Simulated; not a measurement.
ScB₂ in space group P6/mmm (No. 191; Sc on 1a, B on 2d), DFT-LDA with PAW potentials, all energies at zero smearing, with the estimated change up to a 700 eV cutoff added, with one set of potentials and settings (totals compare only within such a set). Cell of 3 atoms (1 Sc, 2 B): -2391.322 eV.

```tsv
element	reference phase	E (eV/atom)
Sc	P6_3/mmc, 2 atoms in the cell	-2089.0154
B	R-3m, 12 atoms in the cell	-149.7758
```

Formation energy per atom, worked out: (-2391.322 − 1×(-2089.0154) − 2×(-149.7758))/3 = -0.918 eV/atom (-89 kJ per mol of atoms), at 0 K, without zero-point energy or fitted corrections.

Measured, for comparison: ΔH_f (eV/atom) -1.06 [room temperature; 298 K; as given in Amanda Wang, Ryan Kingsbury, Matthew McDermott et al., Scientific Reports (2021), doi:10.1038/s41598-021-94550-5] against -0.92. The calculation is for a static lattice.

The first step of the workflow began from a Materials Project structure, measured or hypothetical; the Crystallography Open Database files this formula in space group No. 191, but the cells were not matched. Its standing as an ambient phase is unchecked. The LDA relaxation kept the symmetry of its start; whether a distortion lowers the energy is not shown. The run is not spin-polarised. The references are the lowest solids computed at this level, not always the standard phases.

Potentials: the later of the program's two PAW sets.
